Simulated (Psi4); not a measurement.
# C3H6 (propene): a chain of runs

We compute a geometry optimisation (singlet C3H6, PBE0/def2-TZVPD), then the energy (doublet [C3H6]+, UPBE0/def2-TZVPD), then a structure relaxation (doublet [C3H6]+, UPBE0/def2-TZVPD), then the energy (doublet [C3H6]−, UPBE0/def2-TZVPD), then a geometry optimisation (doublet [C3H6]−, UPBE0/def2-TZVPD) of C3H6. 

The calculation is run with Psi4 1.11.

**Measured values to compare with.**

From NIST CCCBDB, for the gas: dipole moment 0.36 D.

The results are compared with them further down.

**1. The structure to begin with**

C3H6 has 9 atoms, charge 0, and is taken as a singlet. As SMILES, `C=CC`. The shape is that of a PBE0-D4/def2-TZVP optimisation. The run starts from this shape.

Bond lengths: C1–C2 1.325 Å, C2–C3 1.490 Å, C1–H4 1.086 Å, C1–H5 1.084 Å, C2–H6 1.088 Å, C3–H7 1.095 Å, C3–H8 1.095 Å, C3–H9 1.092 Å. Some angles: C1–C2–C3 125.1°, C1–C2–H6 118.7°, C3–C2–H6 116.2°, C2–C1–H4 121.4°, C2–C1–H5 121.6°, C2–C3–H7 111.0°, C2–C3–H8 111.0°, C2–C3–H9 111.5°, H4–C1–H5 117.0°, H7–C3–H8 106.6°.

**2. A geometry optimisation at PBE0/def2-TZVPD (density fitting) (run 1)**

File calc.inp:

```
memory 1600 MB

molecule m {
  0 1
  C     -1.129400     0.554100    -0.580200
  C      0.157600     0.266300    -0.447400
  C      0.744900    -0.543600     0.656400
  H     -1.864800     0.202700     0.137400
  H     -1.495500     1.149800    -1.408200
  H      0.857000     0.641500    -1.192300
  H      1.261600    -1.425300     0.264300
  H      1.490400     0.033400     1.212800
  H     -0.021900    -0.879100     1.357300
  units angstrom
  symmetry c1
}

set basis def2-TZVPD

e_tot, wfn = optimize("pbe0", return_wfn=True)
```

On the command line:

```sh
$ psi4 -i calc.inp -o calc.out -n 1
```

calc.out:

```text
[...]
  Running in c1 symmetry.
[...]
  Nuclear repulsion =   70.998120861376321
[...]
  Multiplicity = 1
[...]
  Nalpha       = 12
  Nbeta        = 12
[...]
    Number of basis functions: 165
[...]
   @DF-RKS iter   1:  -117.43936307922978   -3.01311e-01   5.03786e-03 ADIIS/DIIS
[...]
   @DF-RKS iter   6:  -117.79683504356106   -1.79057e-12   3.17356e-09 DIIS
[...]
  @DF-RKS Final Energy:  -117.79683504356106
   => Energetics <=
    Nuclear Repulsion Energy =             70.9821628350240275
    One-Electron Energy =                -297.4031172846524669
    Two-Electron Energy =                 122.5565187081444520
    DFT Exchange-Correlation Energy =     -13.9323993020770835
    Empirical Dispersion Energy =           0.0000000000000000
    VV10 Nonlocal Energy =                  0.0000000000000000
    Total Energy =                       -117.7968350435610603
[...]
 Multipole Moments:
 ------------------------------------------------------------------------------------
     Multipole            Electronic (a.u.)      Nuclear  (a.u.)        Total (a.u.)
 ------------------------------------------------------------------------------------
 L = 1.  Multiply by 2.5417464519 to convert [e a0] to [Debye]
 Dipole X            :         -0.4077990            0.5475312            0.1397322
 Dipole Y            :          0.6011951           -0.6669330           -0.0657379
 Dipole Z            :         -0.8260670            0.8934344            0.0673673
 Magnitude           :                                                    0.1684782
[...]
  -Total Gradient:
     Atom            X                  Y                   Z
    ------   -----------------  -----------------  -----------------
       1       -0.000032705928     0.000011079083    -0.000005867556
       2        0.000028588014     0.000020598821    -0.000033550989
       3        0.000022143351    -0.000020001380     0.000020507701
       4        0.000000643293    -0.000002966260    -0.000001147941
       5       -0.000016325335     0.000004867467    -0.000003038301
       6        0.000000481227    -0.000003541853     0.000001606807
       7       -0.000001475040    -0.000002418939     0.000010627549
       8        0.000000909740    -0.000007302859     0.000008224996
       9       -0.000003756522     0.000002427315    -0.000001215829
[...]
```

On the terminal:

```text
Optimizer: Optimization complete!
```

It took 22 s on 1 thread of Intel Xeon 6975P-C (Granite Rapids), shared host; peak memory 1.2 GiB.

After the run. Bond lengths: C1–C2 1.326 Å, C2–C3 1.490 Å, C1–H4 1.086 Å, C1–H5 1.084 Å, C2–H6 1.089 Å, C3–H7 1.095 Å, C3–H8 1.095 Å, C3–H9 1.092 Å. Some angles: C1–C2–C3 125.1°, C1–C2–H6 118.7°, C3–C2–H6 116.2°, C2–C1–H4 121.4°, C2–C1–H5 121.6°, C2–C3–H7 111.0°, C2–C3–H8 111.0°, C2–C3–H9 111.5°, H4–C1–H5 117.0°, H7–C3–H8 106.5°.

**3. The doublet cation: the energy at UPBE0/def2-TZVPD (density fitting) (run 2)**

File job.in:

```
memory 1600 MB

molecule geom {
  1 2
  C
  C 1 r2
  C 2 r3 1 a3
  H 1 r4 2 a4 3 d4
  H 1 r5 4 a5 2 d5
  H 2 r6 1 a6 5 d6
  H 3 r7 2 a7 6 d7
  H 3 r8 7 a8 2 d8
  H 3 r9 7 a9 8 d9

  r2 = 1.325801
  r3 = 1.490068
  a3 = 125.14853
  r4 = 1.086027
  a4 = 121.41202
  d4 = -0.00143
  r5 = 1.083845
  a5 = 116.99458
  d5 = 179.99718
  r6 = 1.088609
  a6 = 118.68936
  d6 = -0.00192
  r7 = 1.094646
  a7 = 111.02015
  d7 = -59.17497
  r8 = 1.094649
  a8 = 106.54323
  d8 = -120.99862
  r9 = 1.091679
  a9 = 108.2933
  d9 = -116.29936
  symmetry c1
}

set globals {
  reference uks
}

E, wfn = energy("pbe0/def2-TZVPD", return_wfn=True)
```

On the command line:

```sh
$ psi4 -i job.in -o job.out -n 1
```

job.out:

```text
[...]
  Running in c1 symmetry.
[...]
  Nuclear repulsion =   70.982155914386922
[...]
  Multiplicity = 2
[...]
  Nalpha       = 12
  Nbeta        = 11
[...]
    Number of basis functions: 165
[...]
   @DF-UKS iter   1:  -117.26646937638877   -1.29380e-01   3.64255e-03 DIIS/ADIIS
[...]
   @DF-UKS iter   9:  -117.43986101657408   -1.88987e-08   4.38761e-07 DIIS
[...]
   @S^2 Observed:                7.527673642E-01
[...]
    Orbital Energies [Eh]
    ---------------------
    Alpha Occupied:
       1A    -10.545620     2A    -10.534500     3A    -10.452164
       4A     -1.119722     5A     -0.973775     6A     -0.844790
       7A     -0.761503     8A     -0.711302     9A     -0.679968
      10A     -0.633690    11A     -0.613756    12A     -0.586137
    Alpha Virtual:
      13A     -0.281909    14A     -0.153861    15A     -0.127359
      16A     -0.117631    17A     -0.089480    18A     -0.083959
      19A     -0.080503    20A     -0.056567    21A     -0.050687
      22A     -0.043296    23A     -0.030254    24A     -0.024050
      25A      0.000041    26A      0.014501    27A      0.028155
[...]
  @DF-UKS Final Energy:  -117.43986101657408
   => Energetics <=
    Nuclear Repulsion Energy =             70.9821559143869223
    One-Electron Energy =                -290.8392651238332292
    Two-Electron Energy =                 116.1270788591590986
    DFT Exchange-Correlation Energy =     -13.7098306662868605
    Empirical Dispersion Energy =           0.0000000000000000
    VV10 Nonlocal Energy =                  0.0000000000000000
    Total Energy =                       -117.4398610165740848
[...]
 Multipole Moments:
 ------------------------------------------------------------------------------------
     Multipole            Electronic (a.u.)      Nuclear  (a.u.)        Total (a.u.)
 ------------------------------------------------------------------------------------
 L = 1.  Multiply by 2.5417464519 to convert [e a0] to [Debye]
 Dipole X            :         -0.0000364            0.0000982            0.0000618
 Dipole Y            :          1.2408292           -0.9774776            0.2633516
 Dipole Z            :         -1.0493307            0.7663882           -0.2829425
 Magnitude           :                                                    0.3865366
[...]
```

It took 15 s on 1 thread of Intel Xeon 6975P-C (Granite Rapids), shared host; peak memory 1.1 GiB.

**4. The doublet cation: a geometry optimisation at UPBE0/def2-TZVPD (density fitting) (run 3)**

File c3h6.py:

```python
import psi4

psi4.set_memory('1600 MB')
psi4.set_num_threads(1)
psi4.core.set_output_file('c3h6.out', False)

molecule = psi4.geometry("""
1 2
C     -2.13497478     1.04766227    -1.09706727
C      0.29751848     0.50308289    -0.84518001
C      1.40846579    -1.02762551     1.24086220
H     -3.52566203     0.38370889     0.25831611
H     -2.82597959     2.17373495    -2.66214601
H      1.61918915     1.21193050    -2.25325841
H      2.38541263    -2.69354948     0.49971540
H      2.81766858     0.06253671     2.29193165
H     -0.03951984    -1.66232593     2.56613847
units bohr
symmetry c1
""")

options = {'reference': 'uks', 'geom_maxiter': 50}
psi4.set_options(options)

e_tot, wfn = psi4.optimize('pbe0/def2-TZVPD', molecule=molecule, return_wfn=True)
print(f'pbe0/def2-TZVPD energy: {e_tot:.10f} Eh')
print(molecule.to_string(dtype='xyz', units='Angstrom'))
```

On the command line:

```sh
$ python c3h6.py
```

c3h6.out:

```text
[...]
  Running in c1 symmetry.
[...]
  Nuclear repulsion =   70.982148033601177
[...]
  Multiplicity = 2
[...]
  Nalpha       = 12
  Nbeta        = 11
[...]
    Number of basis functions: 165
[...]
   @DF-UKS iter   1:  -117.26646956356635   -1.29380e-01   3.64255e-03 ADIIS/DIIS
[...]
   @DF-UKS iter   7:  -117.44914656587866   -6.83542e-12   4.97616e-09 DIIS
[...]
   @S^2 Observed:                7.528574367E-01
[...]
  @DF-UKS Final Energy:  -117.44914656587866
   => Energetics <=
    Nuclear Repulsion Energy =             70.3908057215222271
    One-Electron Energy =                -289.7436331550403565
    Two-Electron Energy =                 115.5876709646619105
    DFT Exchange-Correlation Energy =     -13.6839900970224360
    Empirical Dispersion Energy =           0.0000000000000000
    VV10 Nonlocal Energy =                  0.0000000000000000
    Total Energy =                       -117.4491465658786638
[...]
 Multipole Moments:
 ------------------------------------------------------------------------------------
     Multipole            Electronic (a.u.)      Nuclear  (a.u.)        Total (a.u.)
 ------------------------------------------------------------------------------------
 L = 1.  Multiply by 2.5417464519 to convert [e a0] to [Debye]
 Dipole X            :         -0.7558928            0.6461393           -0.1097535
 Dipole Y            :          0.7799649           -0.6249297            0.1550352
 Dipole Z            :         -1.0172092            0.8051260           -0.2120832
 Magnitude           :                                                    0.2847122
[...]
  -Total Gradient:
     Atom            X                  Y                   Z
    ------   -----------------  -----------------  -----------------
       1       -0.000154007686     0.000066842297    -0.000065733879
       2        0.000122947862    -0.000053017733     0.000051325103
       3        0.000126207891    -0.000070560237     0.000080077404
       4        0.000011840294    -0.000014012209     0.000018852471
       5        0.000027474068    -0.000008278664     0.000005869676
       6       -0.000023754913     0.000017999401    -0.000021551591
       7       -0.000047270244     0.000011764826    -0.000027275295
       8       -0.000044423321     0.000029706098    -0.000015610535
       9       -0.000021416274     0.000022862724    -0.000030458669
[...]
```

Standard output:

```text
Some dependencies such as QCElemental have not yet finished migration to pydantic v2. If issues are encountered please downgrade pydantic or upgrade QCElemental as appropriate
	Previous geometry is closer to target in internal coordinates, so using that one.

	Best geometry has RMS(Delta(q)) = 6.52e-07

	Previous geometry is closer to target in internal coordinates, so using that one.

	Best geometry has RMS(Delta(q)) = 4.29e-08

Optimizer: Optimization complete!
pbe0/def2-TZVPD energy: -117.4491465659 Eh
9
1 2 C3H6
C                    -1.101094078623     0.495431866003    -0.496722488557
C                     0.261239752666     0.173559382731    -0.329757998108
C                     0.781968413572    -0.613005442310     0.754351372247
H                    -1.842959884278     0.147568355945     0.216691548160
H                    -1.430958974828     1.095043215836    -1.339229301941
H                     0.961517437830     0.548782873143    -1.075339659936
H                     1.366542804862    -1.453146542768     0.331921846383
H                     1.588191687924    -0.039398217199     1.251302506197
H                     0.046904570361    -0.965463090653     1.473482069484
```

Wall time 86 s (1 thread of Intel Xeon 6975P-C (Granite Rapids), shared host); peak memory 1.2 GiB.

Steps, from the record of the run:

| step | energy from the first frame kept (eV) | largest force (eV/Å) |
| --- | --- | --- |
| 0 | 0.0000 | 5.6350 |
| 1 | -0.2359 | 0.7967 |
| 2 | -0.2513 | 0.1793 |
| 3 | -0.2526 | 0.0430 |
| 4 | -0.2527 | 0.0093 |

After the run. Bond lengths: C1–C2 1.410 Å, C2–C3 1.437 Å, C1–H4 1.086 Å, C1–H5 1.085 Å, C2–H6 1.090 Å, C3–H7 1.107 Å, C3–H8 1.107 Å, C3–H9 1.087 Å. Some angles: C1–C2–C3 124.4°, C1–C2–H6 117.5°, C3–C2–H6 118.2°, C2–C1–H4 120.6°, C2–C1–H5 120.8°, C2–C3–H7 108.6°, C2–C3–H8 108.6°, C2–C3–H9 115.6°, H4–C1–H5 118.6°, H7–C3–H8 100.4°.

**5. The doublet anion: the energy at UPBE0/def2-TZVPD (density fitting) (run 4)**

File job.py:

```python
import psi4

psi4.set_memory(1600000000)
psi4.set_num_threads(1)
psi4.core.set_output_file('c3h6.out', False)

m = psi4.geometry("""
-1 2
C     -1.129780     0.554399    -0.580543
C      0.157440     0.266220    -0.447250
C      0.745328    -0.543796     0.656636
H     -1.865700     0.203050     0.136695
H     -1.495444     1.150291    -1.408747
H      0.856838     0.641326    -1.192373
H      1.262306    -1.425365     0.264438
H      1.491046     0.033093     1.212838
H     -0.020913    -0.879665     1.357942
symmetry c1
""")

options = {'basis': 'def2-TZVPD', 'reference': 'uks'}
psi4.set_options(options)

energy_value = psi4.energy("pbe0", molecule=m)
print('E =', round(energy_value, 9))
for k, v in sorted(psi4.core.scalar_variables().items()):
    print(f'{k:45s} {v:18.10f}')
```

On the command line:

```sh
$ python job.py
```

c3h6.out:

```text
[...]
  Running in c1 symmetry.
[...]
  Nuclear repulsion =   70.982147957794666
[...]
  Multiplicity = 2
[...]
  Nalpha       = 13
  Nbeta        = 12
[...]
    Number of basis functions: 165
[...]
   @DF-UKS iter   1:  -117.02442504976842    1.12663e-01   6.71770e-03 DIIS/ADIIS
[...]
   @DF-UKS iter  14:  -117.74050277579352   -1.92653e-07   5.87169e-07 DIIS
[...]
   @S^2 Observed:                7.501762407E-01
[...]
    Orbital Energies [Eh]
    ---------------------
    Alpha Occupied:
       1A    -10.072063     2A    -10.056247     3A    -10.052554
       4A     -0.656855     5A     -0.550282     6A     -0.416472
       7A     -0.328735     8A     -0.280785     9A     -0.266359
      10A     -0.225562    11A     -0.202830    12A     -0.117727
      13A      0.093649
    Alpha Virtual:
      14A      0.134924    15A      0.141886    16A      0.161365
      17A      0.196557    18A      0.202644    19A      0.212241
      20A      0.226958    21A      0.254524    22A      0.254940
      23A      0.263409    24A      0.274532    25A      0.288183
[...]
  @DF-UKS Final Energy:  -117.74050277579352
   => Energetics <=
    Nuclear Repulsion Energy =             70.9821479577946661
    One-Electron Energy =                -301.0931976099377607
    Two-Electron Energy =                 126.3818881234329439
    DFT Exchange-Correlation Energy =     -14.0113412470833580
    Empirical Dispersion Energy =           0.0000000000000000
    VV10 Nonlocal Energy =                  0.0000000000000000
    Total Energy =                       -117.7405027757935159
[...]
 Multipole Moments:
 ------------------------------------------------------------------------------------
     Multipole            Electronic (a.u.)      Nuclear  (a.u.)        Total (a.u.)
 ------------------------------------------------------------------------------------
 L = 1.  Multiply by 2.5417464519 to convert [e a0] to [Debye]
 Dipole X            :         -1.1002133            0.5475320           -0.5526813
 Dipole Y            :          0.9392342           -0.6669331            0.2723011
 Dipole Z            :         -1.1790781            0.8934331           -0.2856450
 Magnitude           :                                                    0.6791153
[...]
```

Standard output:

```text
E = -117.740502776
CURRENT ENERGY                                   -117.7405027758
CURRENT REFERENCE ENERGY                         -117.7405027758
DD SOLVATION ENERGY                                 0.0000000000
DFT FUNCTIONAL TOTAL ENERGY                      -117.7405027758
DFT TOTAL ENERGY                                 -117.7405027758
DFT VV10 ENERGY                                     0.0000000000
DFT XC ENERGY                                     -14.0113412471
GRID ELECTRONS ALPHA                               13.0000240156
GRID ELECTRONS BETA                                11.9999880106
GRID ELECTRONS TOTAL                               25.0000120262
NUCLEAR REPULSION ENERGY                           70.9821479578
ONE-ELECTRON ENERGY                              -301.0931976099
PCM POLARIZATION ENERGY                             0.0000000000
PE ENERGY                                           0.0000000000
SCF ITERATION ENERGY                             -117.7405027758
SCF ITERATIONS                                     14.0000000000
SCF TOTAL ENERGY                                 -117.7405027758
TWO-ELECTRON ENERGY                               126.3818881234
XC GRID RADIAL POINTS                              75.0000000000
XC GRID SPHERICAL POINTS                          302.0000000000
XC GRID TOTAL POINTS                           195579.0000000000
```

It took 21 s on 1 thread of Intel Xeon 6975P-C (Granite Rapids), shared host; peak memory 1.1 GiB.

(Part 1 of 2 ends here.)
